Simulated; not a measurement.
**AlH₃ (triplet): one geometry, many settings at a displaced geometry (v2)**

Aim: run AlH₃ (triplet) at one geometry under a spread of methods and options, and see what each costs and gives.

Computed with an electronic-structure code, Gaussian basis. Level: the settings change from run to run.

32 further runs of the same task are left out: 2 for a mislabelled method, 8 for a known fault of the program, 10 that didn't finish, 12 set aside as unsound or not needed.

## 1. The system

The geometry is a PBE0/def2-TZVP stationary point (not a proven minimum) with its atoms shifted at random (size 0.100 Å).

4 atoms, charge 0, spin multiplicity 3.

Atoms are counted from 1 here; the program's logs count them from 0.

Bond lengths: Al1–H2 1.586 Å, Al1–H3 1.833 Å, Al1–H4 1.883 Å, H3–H4 0.760 Å. Angles: H2–Al1–H3 102.0°, H2–Al1–H4 97.9°, H3–Al1–H4 23.6°, Al1–H3–H4 81.9°, Al1–H4–H3 74.6°.

## 2. NEVPT4(SD)(2,4)/cc-pVDZ

File in.yaml:

```yaml
crystal:
  periodic: [false, false, false]
  atoms:
    - {symbol: Al, position_ang: [0.008676, 0.077604, -0.096864]}
    - {symbol: H, position_ang: [-0.156198, -1.360844, -0.743619]}
    - {symbol: H, position_ang: [0.341072, -0.330632, 1.659174]}
    - {symbol: H, position_ang: [-0.417119, -0.385902, 1.677388]}
basis:
  gaussian: {orbitals: cc-pVDZ, fitting: {mean_field: def2-universal-jkfit}}
magnetization: {spin_polarized: false, initial_magnetization: 2}
correlation: {method: fic_nevpt4_sd, electrons: outside_noble_gas, active_space: {window: {electrons: 2, orbitals: 4}}}
accuracy: high
scf: {lower_state_search: full}
```

On the command line:

```sh
dft run in.yaml --threads 1 --pin off --events-out ev --progress --plain --max-ram 2393MiB
```

What it wrote:

```text
Functional definition: HF
  name "HF"
  cite "Fock, Z. Phys. 61, 126 (1930) doi:10.1007/BF01340294"
  parent pbe
  exchange = exact_x
  correlation = 0
182 factors; integrals over basis functions are off by at most 4.1e-1 eV
mean field evaluation 1: about -6626.0056 eV, gradient 8.8e0 eV
mean field evaluation 2: about -6626.8361 eV, gradient 2.6e0 eV
mean field evaluation 4: about -6627.0022 eV, gradient 1.9e-1 eV
mean field evaluation 8: about -6601.7687 eV, gradient 3.2e1 eV
mean field evaluation 16: about -6626.9873 eV, gradient 5.9e-1 eV
mean field evaluation 32: about -6624.4050 eV, gradient 5.2e0 eV
mean field -6627.00313302 eV, -243.5378731945 hartree, gradient 8.2e-8 eV, S^2 2.000000; 4 other end points of the search recorded, 0 dependent functions left out
reference -6627.00313302 eV, -243.5378731945 hartree; 9, 7 occupied and 24, 26 virtual orbitals, 182 factors
state -6627.09321822 eV, -243.5411837646 hartree
state -6627.09321822 eV, -243.5411837646 hartree; corrected -6629.43421414 eV, -243.6272137777 hartree
Total energy: -6629.43421414 eV, -243.6272137777 hartree
```

Run time: 0.27 s. Hardware: 1 thread of Intel Xeon 6975P-C, shared host.

From the report: 16 determinants; active occupations 1.00, 1.00, 0.00, 0.00.

## 3. BCCD(T) on ROHF/def2-TZVP

File in.yaml:

```yaml
crystal:
  periodic: [false, false, false]
  atoms:
    - {symbol: Al, position_ang: [0.008676, 0.077604, -0.096864]}
    - {symbol: H, position_ang: [-0.156198, -1.360844, -0.743619]}
    - {symbol: H, position_ang: [0.341072, -0.330632, 1.659174]}
    - {symbol: H, position_ang: [-0.417119, -0.385902, 1.677388]}
basis:
  gaussian: {orbitals: def2-TZVP}
magnetization: {spin_polarized: false, initial_magnetization: 2}
correlation: {method: bccd_t, electrons: outside_noble_gas}
scf: {lower_state_search: light}
```

Same command.

What it wrote, shortened:

```text
Functional definition: HF
  name "HF"
  cite "Fock, Z. Phys. 61, 126 (1930) doi:10.1007/BF01340294"
  parent pbe
[...]
375 factors; integrals over basis functions are off by at most 9.0e-4 eV
[...]
mean field -6627.23923471 eV, -243.5465497716 hartree, gradient 1.8e-6 eV, S^2 2.000000; 1 other end points of the search recorded, 0 dependent functions left out
[...]
determinant -6627.23923471 eV, -243.5465497716 hartree, with singles and doubles -6629.91966003 eV, -243.6450535850 hartree
determinant -6624.60309159 eV, -243.4496732986 hartree, with singles and doubles -6627.26493401 eV, -243.5474942035 hartree
5 core orbitals not correlated: weight in the atoms' cores, before any rotation towards them, 1.000 or more for the frozen orbitals, at most 0.000 for the correlated occupied ones
reference -6627.23923471 eV, -243.5465497716 hartree; 4, 2 occupied and 46, 48 virtual orbitals, 375 factors
second order -2.03006733 eV of doubles, -0.01654977 eV of singles
cycle   1  -2.63910685 eV  change   -2.0e-1 eV  update   1.9e-2
[...]
cycle  10  -2.64669371 eV  change   -1.0e-6 eV  update   3.4e-6
perturbative correction -0.05604959 eV, -0.0020597843 hartree
Total energy: -6629.94197801 eV, -243.6458737557 hartree
```

Run time: 0.93 s. Hardware: 1 thread of Intel Xeon 6975P-C, shared host.

From the report: correlation -2.7027 eV; largest double amplitude 0.03.

## 4. CCSD/cc-pVDZ

File in.yaml:

```yaml
crystal:
  periodic: [false, false, false]
  atoms:
    - {symbol: Al, position_ang: [0.008676, 0.077604, -0.096864]}
    - {symbol: H, position_ang: [-0.156198, -1.360844, -0.743619]}
    - {symbol: H, position_ang: [0.341072, -0.330632, 1.659174]}
    - {symbol: H, position_ang: [-0.417119, -0.385902, 1.677388]}
basis:
  gaussian: {orbitals: cc-pVDZ}
magnetization: {spin_polarized: true, initial_magnetization: 2}
hamiltonian: {xc: {name: r2SCAN}}
correlation: {method: ccsd, electrons: valence}
accuracy: high
output: {forces: true}
```

The command is unchanged.

What it wrote, shortened:

```text
Functional definition: r2SCAN
  name "r2SCAN"
  cite "Furness, Kaplan, Ning, Perdew & Sun, J. Phys. Chem. Lett. 11, 8208 (2020) doi:10.1021/acs.jpclett.0c02405"
  cite "Furness, Kaplan, Ning, Perdew & Sun, J. Phys. Chem. Lett. 11, 9248 (2020) doi:10.1021/acs.jpclett.0c03077"
  parent r2scan
[...]
686 factors; integrals over basis functions are off by at most 3.7e-9 eV
[...]
mean field -6641.23090669 eV, -244.0607342327 hartree, gradient 6.6e-8 eV, S^2 2.002862; 0 other end points of the search recorded, 0 dependent functions left out
5 core orbitals not correlated: weight in the atoms' cores, before any rotation towards them, 1.000 or more for the frozen orbitals, at most 0.000 for the correlated occupied ones
reference -6626.84890500 eV, -243.5322054192 hartree; 4, 2 occupied and 24, 26 virtual orbitals, 686 factors
second order -1.93653829 eV of doubles, -0.09001619 eV of singles
cycle   1  -2.42396963 eV  change   -4.0e-1 eV  update   4.7e-2
[...]
cycle  23  -2.57280466 eV  change   8.6e-11 eV  update  3.3e-10
[...]
Total energy: -6629.42170966 eV, -243.6267542468 hartree
Atom 0 at     0.008676     0.077604    -0.096864 Å, force    -0.101217     0.183238    -0.453850 eV/Å
Atom 1 at    -0.156198    -1.360844    -0.743619 Å, force     0.046421    -0.063603    -0.024086 eV/Å
Atom 2 at     0.341072    -0.330632     1.659174 Å, force     1.610468    -0.085188     0.313109 eV/Å
Atom 3 at    -0.417119    -0.385902     1.677388 Å, force    -1.555672    -0.034447     0.164827 eV/Å
Dipole moment:     0.021071     0.073653     0.266003 e Å
```

Wall time 5 s (1 thread of Intel Xeon 6975P-C, shared host).

From the report: ⟨S²⟩ of the determinant 2.003 (pure triplet: 2.00); correlation -2.5728 eV; T1 0.020; largest double amplitude 0.04. The orbitals are Kohn-Sham ones, so correlation energy and T1 don't compare with those on Hartree-Fock orbitals.

## 5. CCSD/6-31++G**

Edit in.yaml of step 4 so:

```diff
@@ -8,7 +8,6 @@
 basis:
-  gaussian: {orbitals: cc-pVDZ}
+  gaussian: {orbitals: "6-31++G**"}
 magnetization: {spin_polarized: true, initial_magnetization: 2}
-hamiltonian: {xc: {name: r2SCAN}}
+hamiltonian: {xc: {name: r2SCAN}, pseudopotentials: {relativity: none}}
 correlation: {method: ccsd, electrons: valence}
-accuracy: high
 output: {forces: true}
```

Same command.

What it wrote, shortened:

```text
Functional definition: r2SCAN
  name "r2SCAN"
  cite "Furness, Kaplan, Ning, Perdew & Sun, J. Phys. Chem. Lett. 11, 8208 (2020) doi:10.1021/acs.jpclett.0c02405"
  cite "Furness, Kaplan, Ning, Perdew & Sun, J. Phys. Chem. Lett. 11, 9248 (2020) doi:10.1021/acs.jpclett.0c03077"
  parent r2scan
[...]
350 factors; integrals over basis functions are off by at most 1.3e-3 eV
[...]
mean field -6640.98238291 eV, -244.0516011523 hartree, gradient 2.9e-6 eV, S^2 2.002437; 0 other end points of the search recorded, 0 dependent functions left out
5 core orbitals not correlated: weight in the atoms' cores, before any rotation towards them, 1.000 or more for the frozen orbitals, at most 0.000 for the correlated occupied ones
reference -6626.50531547 eV, -243.5195787370 hartree; 4, 2 occupied and 32, 34 virtual orbitals, 350 factors
second order -1.86604735 eV of doubles, -0.08655132 eV of singles
cycle   1  -2.29281842 eV  change   -3.4e-1 eV  update   4.4e-2
[...]
cycle  11  -2.42703822 eV  change   -5.3e-7 eV  update   2.3e-6
[...]
Total energy: -6628.93235369 eV, -243.6087707464 hartree
Atom 0 at     0.008676     0.077604    -0.096864 Å, force    -0.122407     0.042303    -0.349333 eV/Å
Atom 1 at    -0.156198    -1.360844    -0.743619 Å, force     0.062941     0.044885     0.034027 eV/Å
Atom 2 at     0.341072    -0.330632     1.659174 Å, force     0.884804    -0.130470     0.248685 eV/Å
Atom 3 at    -0.417119    -0.385902     1.677388 Å, force    -0.825338     0.043282     0.066620 eV/Å
Dipole moment:     0.025024     0.101992     0.247890 e Å
```

Run time: 2.2 s. Hardware: 1 thread of Intel Xeon 6975P-C, shared host.

From the report: ⟨S²⟩ of the determinant 2.002 (pure triplet: 2.00); correlation -2.4270 eV; T1 0.020; largest double amplitude 0.04. The orbitals are Kohn-Sham ones, so correlation energy and T1 don't compare with those on Hartree-Fock orbitals.

## 6. CCSDT(Q) on ROHF/def2-mTZVP

File in.yaml:

```yaml
crystal:
  periodic: [false, false, false]
  atoms:
    - {symbol: Al, position_ang: [0.008676, 0.077604, -0.096864]}
    - {symbol: H, position_ang: [-0.156198, -1.360844, -0.743619]}
    - {symbol: H, position_ang: [0.341072, -0.330632, 1.659174]}
    - {symbol: H, position_ang: [-0.417119, -0.385902, 1.677388]}
basis:
  gaussian: {orbitals: def2-mTZVP, point_charges: [{charge: -0.50, position_ang: [3.272, -0.669, 0.920]}]}
magnetization: {spin_polarized: false, initial_magnetization: 2}
correlation: {method: ccsdt_q, electrons: valence}
accuracy: high
scf: {lower_state_search: off}
output: {forces: true}
```

The command is unchanged.

What it wrote, shortened:

```text
Functional definition: HF
  name "HF"
  cite "Fock, Z. Phys. 61, 126 (1930) doi:10.1007/BF01340294"
  parent pbe
[...]
565 factors; integrals over basis functions are off by at most 3.7e-9 eV
[...]
mean field -6626.89043707 eV, -243.5337316946 hartree, gradient 5.3e-8 eV, S^2 2.000000; 0 other end points of the search recorded, 0 dependent functions left out
5 core orbitals not correlated: weight in the atoms' cores, before any rotation towards them, 1.000 or more for the frozen orbitals, at most 0.000 for the correlated occupied ones
reference -6626.89043707 eV, -243.5337316946 hartree; 4, 2 occupied and 22, 24 virtual orbitals, 565 factors
second order -1.26347878 eV of doubles, -0.01269597 eV of singles
cycle   1  -1.59036075 eV  change   -3.1e-1 eV  update   5.2e-2
[...]
cycle  23  -1.80176831 eV  change  -3.2e-11 eV  update  4.0e-10
perturbative correction -0.00023459 eV, -0.0000086211 hartree
[...]
Total energy: -6628.69243997 eV, -243.5999540799 hartree
Atom 0 at     0.008676     0.077604    -0.096864 Å, force    -0.119380     0.260823    -0.435472 eV/Å
Atom 1 at    -0.156198    -1.360844    -0.743619 Å, force     0.011611    -0.139232    -0.074577 eV/Å
Atom 2 at     0.341072    -0.330632     1.659174 Å, force     1.174546    -0.099387     0.296769 eV/Å
Atom 3 at    -0.417119    -0.385902     1.677388 Å, force    -0.989170    -0.027857     0.158806 eV/Å
Dipole moment:     0.251021     0.077006     0.311598 e Å
Checks for a lower state left out: starts, cluster_reference, orbital_swaps, neighbouring_geometries, increment
```

Run time: 11 s. Hardware: 1 thread of Intel Xeon 6975P-C, shared host; peak memory 0.35 GiB.

From the report: correlation -1.8020 eV; T1 0.021; largest double amplitude 0.04.

## 7. The runs in one table

Where basis and cores are those of an earlier FCI/cc-pVDZ run (-6629.5094 eV), and the state is the same kind, the miss against it is given.

```csv
level,correlated,functions,energy (eV),from FCI (meV),time
"NEVPT4(SD)(2,4)/cc-pVDZ",outside noble gas,33,-6629.4342,75.2,0.27 s
BCCD(T) on ROHF/def2-TZVP,outside noble gas,55,-6629.9420,,0.93 s
CCSD/cc-pVDZ (on r2SCAN orbitals),valence,33,-6629.4217,87.7,5 s
CCSD/6-31++G** (on r2SCAN orbitals),valence,41,-6628.9324,,2.2 s
CCSDT(Q) on ROHF/def2-mTZVP (beside a point charge),valence,31,-6628.6924,,11 s
```

## 8. Summary of results

```
quantity                                                      value
    runs                                                          5
quickest                            NEVPT4(SD)(2,4)/cc-pVDZ, 0.27 s
 slowest  CCSDT(Q) on ROHF/def2-mTZVP (beside a point charge), 11 s
```

In words: Total energies in different bases, with other cores or another treatment of relativity can't be set against each other. CCSDT(Q) on ROHF/def2-mTZVP (beside a point charge) took 41 times as long as NEVPT4(SD)(2,4)/cc-pVDZ; the jobs differ in more than the method. Among the correlated runs with a miss given, it spans +75 to +88 meV. Cores frozen from Kohn-Sham orbitals shift the total energy.
